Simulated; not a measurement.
Band gap of zinc-blende AlN (metastable phase) at the PBEsol cell as the share of exact exchange is varied in the full-range PBE0 form (plane-wave PAW, no spin–orbit coupling; the standard share is 25 %).

```csv
exact exchange (%),gap (eV)
10,4.09
20,[?]
35,[?]
50,[?]
```

Task: What belongs in the gaps?

Result: 
- 20, gap (eV): 4.88
- 35, gap (eV): 6.08
- 50, gap (eV): 7.32

Where the gap is open it grows by about 0.81 eV for each 10 % of exact exchange.

The reference gap, 5.34 eV (measured, temperature not stated, not corrected to a static lattice; as tabulated in Deguchi et al. (2016), arXiv:1512.06930), is met at about 26 %; that share is tuned to the measurement and also absorbs what the calculation leaves out.
